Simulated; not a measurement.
# BSi2H (triplet): one geometry, many settings, part 2 of 2

Gaussian basis; the settings change from run to run. The steps go on from the part before.

### Step 9. BCCD(T) on ROHF/cc-pVDZ

Contents of in.yaml:

```yaml
crystal:
  periodic: [false, false, false]
  atoms:
    - {symbol: B, position_ang: [0.000000, 1.297772, 0.487019]}
    - {symbol: Si, position_ang: [0.000000, -0.443795, 0.988835]}
    - {symbol: Si, position_ang: [0.000000, -0.144007, -1.184960]}
    - {symbol: H, position_ang: [0.000000, 2.458969, 0.241204]}
basis:
  gaussian: {orbitals: cc-pVDZ}
magnetization: {spin_polarized: false, initial_magnetization: 2}
correlation: {method: bccd_t, electrons: valence}
scf: {lower_state_search: off}
output: {forces: true}
```

The run is started by

```bash
dft run in.yaml --threads 1 --pin off --events-out ev --progress --plain --max-ram 2393MiB
```

What it wrote:

```text
Functional definition: HF
  name "HF"
  cite "Fock, Z. Phys. 61, 126 (1930) doi:10.1007/BF01340294"
  parent pbe
  exchange = exact_x
  correlation = 0
these checks for a lower state are left out or cut short: starts, cluster_reference, orbital_swaps, neighbouring_geometries, increment
546 factors; integrals over basis functions are off by at most 1.3e-3 eV
mean field evaluation 1: about -16406.7764 eV, gradient 1.3e1 eV
mean field evaluation 2: about -16406.8395 eV, gradient 1.3e1 eV
mean field evaluation 4: about -16407.7940 eV, gradient 3.2e0 eV
mean field evaluation 8: about -16407.8662 eV, gradient 3.8e-1 eV
mean field evaluation 16: about -16407.8730 eV, gradient 3.8e-6 eV
mean field -16407.87297990 eV, -602.9782103556 hartree, gradient 3.8e-6 eV, S^2 2.000000; 0 other end points of the search recorded, 0 dependent functions left out
11 core orbitals not correlated: weight in the atoms' cores, before any rotation towards them, 1.000 or more for the frozen orbitals, at most 0.000 for the correlated occupied ones
reference -16407.87297990 eV, -602.9782103556 hartree; 7, 5 occupied and 37, 39 virtual orbitals, 546 factors
second order -6.71956285 eV of doubles, -0.12496947 eV of singles
cycle   1  -7.21961883 eV  change   -3.7e-1 eV  update   1.0e-1
cycle   2  -7.49933905 eV  change   -2.8e-1 eV  update   3.5e-2
cycle   3  -7.56537936 eV  change   -6.6e-2 eV  update   2.1e-2
cycle   4  -7.56138126 eV  change    4.0e-3 eV  update   9.8e-3
cycle   5  -7.55520469 eV  change    6.2e-3 eV  update   6.2e-3
cycle   6  -7.55231191 eV  change    2.9e-3 eV  update   2.8e-3
cycle   7  -7.55209213 eV  change    2.2e-4 eV  update   1.3e-3
cycle   8  -7.55225909 eV  change   -1.7e-4 eV  update   7.6e-4
cycle   9  -7.55236062 eV  change   -1.0e-4 eV  update   3.9e-4
cycle  10  -7.55225207 eV  change    1.1e-4 eV  update   2.3e-4
cycle  11  -7.55233837 eV  change   -8.6e-5 eV  update   1.5e-4
cycle  12  -7.55230505 eV  change    3.3e-5 eV  update   9.4e-5
cycle  13  -7.55235827 eV  change   -5.3e-5 eV  update   4.4e-5
cycle  14  -7.55235099 eV  change    7.3e-6 eV  update   2.2e-5
cycle  15  -7.55234307 eV  change    7.9e-6 eV  update   1.1e-5
cycle  16  -7.55234525 eV  change   -2.2e-6 eV  update   5.5e-6
cycle  17  -7.55234491 eV  change    3.4e-7 eV  update   3.2e-6
cycle  18  -7.55234654 eV  change   -1.6e-6 eV  update   1.9e-6
cycle  19  -7.55234664 eV  change   -9.9e-8 eV  update   1.2e-6
cycle  20  -7.55234639 eV  change    2.5e-7 eV  update   6.1e-7
cycle  21  -7.55234640 eV  change   -1.0e-8 eV  update   2.9e-7
cycle  22  -7.55234631 eV  change    9.4e-8 eV  update   1.4e-7
perturbative correction -0.49574996 eV, -0.0182184752 hartree
the calculation of the forces begins
Total energy: -16415.92107617 eV, -603.2739724384 hartree
Atom 0 at     0.000000     1.297772     0.487019 Å, force     0.000000     1.813192    -2.698400 eV/Å
Atom 1 at     0.000000    -0.443795     0.988835 Å, force    -0.000000    -3.312401     2.256418 eV/Å
Atom 2 at     0.000000    -0.144007    -1.184960 Å, force     0.000000     1.064612     0.050934 eV/Å
Atom 3 at     0.000000     2.458969     0.241204 Å, force    -0.000000     0.434597     0.391048 eV/Å
Dipole moment:    -0.000000     0.017952    -0.164260 e Å
Checks for a lower state left out: starts, cluster_reference, orbital_swaps, neighbouring_geometries, increment
```

Wall time 9 s (1 thread of Arm Neoverse V1, shared host); peak memory 0.25 GiB.

From the report: correlation -8.0481 eV; largest double amplitude 0.09.

### Step 10. BCCD/cc-pVDZ

Contents of in.yaml:

```yaml
crystal:
  periodic: [false, false, false]
  atoms:
    - {symbol: B, position_ang: [0.000000, 1.297772, 0.487019]}
    - {symbol: Si, position_ang: [0.000000, -0.443795, 0.988835]}
    - {symbol: Si, position_ang: [0.000000, -0.144007, -1.184960]}
    - {symbol: H, position_ang: [0.000000, 2.458969, 0.241204]}
basis:
  gaussian: {orbitals: cc-pVDZ, point_charges: [{charge: 0.50, position_ang: [2.877, -0.509, 0.058]}]}
magnetization: {spin_polarized: true, initial_magnetization: 2}
hamiltonian: {xc: {name: B3LYP}}
correlation: {method: bccd, electrons: outside_noble_gas}
```

Same command.

What it wrote:

```text
Functional definition: B3LYP
  name "B3LYP"
  cite "Stephens, Devlin, Chabalowski & Frisch, J. Phys. Chem. 98, 11623 (1994) doi:10.1021/j100096a001"
  cite "Becke, Phys. Rev. A 38, 3098 (1988) doi:10.1103/PhysRevA.38.3098"
  cite "Lee, Yang & Parr, Phys. Rev. B 37, 785 (1988) doi:10.1103/PhysRevB.37.785"
  cite "Vosko, Wilk & Nusair, Can. J. Phys. 58, 1200 (1980) doi:10.1139/p80-159"
  parameter a0 = 0.2
  parameter ax = 0.72
  parameter ac = 0.81
  exchange = (1 - a0 - ax)*slater_x + ax*b88_x + a0*exact_x
  correlation = (1 - ac)*vwn_rpa_c + ac*lyp_c
546 factors; integrals over basis functions are off by at most 1.3e-3 eV
mean field evaluation 1: about -16440.2826 eV, gradient 2.3e1 eV
mean field evaluation 2: about -16440.4084 eV, gradient 2.3e1 eV
mean field evaluation 4: about -16443.7459 eV, gradient 1.1e1 eV
mean field evaluation 8: about -16444.7938 eV, gradient 2.5e-1 eV
mean field evaluation 16: about -16444.7945 eV, gradient 5.0e-4 eV
mean field evaluation 32: about -16444.7173 eV, gradient 1.0e0 eV
mean field -16444.79451872 eV, -604.3350518808 hartree, gradient 3.2e-6 eV, S^2 2.009039; 4 other end points of the search recorded, 0 dependent functions left out
11 core orbitals not correlated: weight in the atoms' cores, before any rotation towards them, 1.000 or more for the frozen orbitals, at most 0.000 for the correlated occupied ones
reference -16407.94081777 eV, -602.9807033512 hartree; 7, 5 occupied and 37, 39 virtual orbitals, 546 factors
second order -6.91721081 eV of doubles, -0.23255290 eV of singles
cycle   1  -7.24471890 eV  change   -1.0e-1 eV  update   1.0e-1
cycle   2  -7.50552277 eV  change   -2.6e-1 eV  update   3.3e-2
cycle   3  -7.58182677 eV  change   -7.6e-2 eV  update   1.4e-2
cycle   4  -7.58617724 eV  change   -4.4e-3 eV  update   5.0e-3
cycle   5  -7.58537093 eV  change    8.1e-4 eV  update   2.7e-3
cycle   6  -7.58445448 eV  change    9.2e-4 eV  update   1.4e-3
cycle   7  -7.58418508 eV  change    2.7e-4 eV  update   7.0e-4
cycle   8  -7.58426069 eV  change   -7.6e-5 eV  update   4.0e-4
cycle   9  -7.58423269 eV  change    2.8e-5 eV  update   2.3e-4
cycle  10  -7.58417614 eV  change    5.7e-5 eV  update   1.4e-4
cycle  11  -7.58423330 eV  change   -5.7e-5 eV  update   8.8e-5
cycle  12  -7.58421531 eV  change    1.8e-5 eV  update   5.4e-5
cycle  13  -7.58425710 eV  change   -4.2e-5 eV  update   3.3e-5
cycle  14  -7.58425764 eV  change   -5.4e-7 eV  update   2.1e-5
cycle  15  -7.58425145 eV  change    6.2e-6 eV  update   1.3e-5
Total energy: -16415.52506922 eV, -603.2594194513 hartree
```

Wall time 6 s (1 thread of Arm Neoverse V1, shared host).

From the report: ⟨S²⟩ of the determinant 2.009 (pure triplet: 2.00); correlation -7.5843 eV; largest double amplitude 0.09.

### Step 11. All runs side by side

Where basis and cores are those of an earlier RCCSDT(Q)/cc-pVDZ run (-16416.0017 eV), and the records show the same count of frozen orbitals and kind of state, the miss against it is given; a blank cell means that this couldn't be shown.

| level | correlated | functions | energy (eV) | from RCCSDT(Q) (meV) | time |
| --- | --- | --- | --- | --- | --- |
| CCSD(T)/6-31G (on r2SCAN orbitals) | all | 37 | -16410.5727 |  | 12 s |
| MP2 on UHF/cc-pVDZ | outside noble gas | 55 | -16414.5942 | 1407.5 | 2.3 s |
| MP2 on UHF/6-31G* (relativity set) | valence | 55 | -16442.9947 |  | 2.3 s |
| CCSDT(Q)/B on UHF/STO-3G | outside noble gas | 24 | -16220.9778 |  | 3.4 s |
| CCSD on ROHF/cc-pVDZ | outside noble gas | 55 | -16415.4388 | 562.9 | 19 s |
| MP2 on UHF/def2-SVP | valence | 55 | -16408.8467 |  | 2.4 s |
| CISD/STO-3G | outside noble gas | 24 | -16219.8360 |  | 0.42 s |
| BCCD(T) on ROHF/cc-pVDZ | valence | 55 | -16415.9211 | 80.7 | 9 s |
| BCCD/cc-pVDZ (beside a point charge, on B3LYP orbitals) | outside noble gas | 55 | -16415.5251 |  | 6 s |

### Step 12. Summary of results

This closing draws on all 2 parts.

| quantity | value |
| --- | --- |
| runs | 9 |
| quickest | CISD/STO-3G, 0.42 s |
| slowest | CCSD on ROHF/cc-pVDZ, 19 s |

Total energies in different bases, with other cores or another treatment of relativity can't be set against each other. CCSD on ROHF/cc-pVDZ took 44 times as long as CISD/STO-3G; the jobs differ in more than the method. Among the correlated runs with a miss given, it spans +81 to +1408 meV.
